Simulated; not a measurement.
For antiferromagnetic bcc Cr, PBE-D4 (plane waves, PAW) gives:

* **lattice constant a**: 2.838 Å
* **bulk modulus**: 206 GPa
* **band gap**: 0.00 eV
* **magnetic moment**: 0.82 μB

Problem. What does LC-ωPBE (PAW) give for the same quantities?

Solution. 
- lattice constant a: 3.005 Å (goes up by 5.9 %)
- bulk modulus: 129 GPa (decreases by 37 %)
- band gap: 3.84 eV (increases by 3.84 eV)
- magnetic moment: 3.06 μB (increases by 2.24 μB)

For comparison: lattice constant a 2.877 Å (measured, corrected for temperature and zero-point phonon effects; as tabulated in Levämäki et al. (2014), arXiv:1402.3671); bulk modulus 194 GPa (measured, corrected for temperature and zero-point phonon effects, our sources range from 174 to 205; as tabulated in Levämäki et al. (2014), arXiv:1402.3671).

Changes are worked out from the printed values.

Unless a cell is named, each level is at its own relaxed cell (PBE-D4 11.43, LC-ωPBE 13.57 Å³/atom).

A gap of zero means that the bands touch or overlap. Real chromium is a metal, so the gap under LC-ωPBE, a functional with unscreened long-range exact exchange made mainly for molecules, is false. Density-functional gaps are differences of (generalised) Kohn–Sham levels.

Spin-polarised runs: PBE-D4 (opposed moments), LC-ωPBE (opposed moments).

Caveats: the cell is over a tenth larger than the published one: the level's own overestimate first of all, though another phase or state, or a fault of the published cell, is possible (LC-ωPBE); the commensurate order stands in for chromium's spin-density wave, and the size of the moments varies much between levels (PBE-D4, LC-ωPBE). The program's density-functional and Hartree–Fock values are scalar-relativistic unless marked +SOC, with PAW data made under PBE.
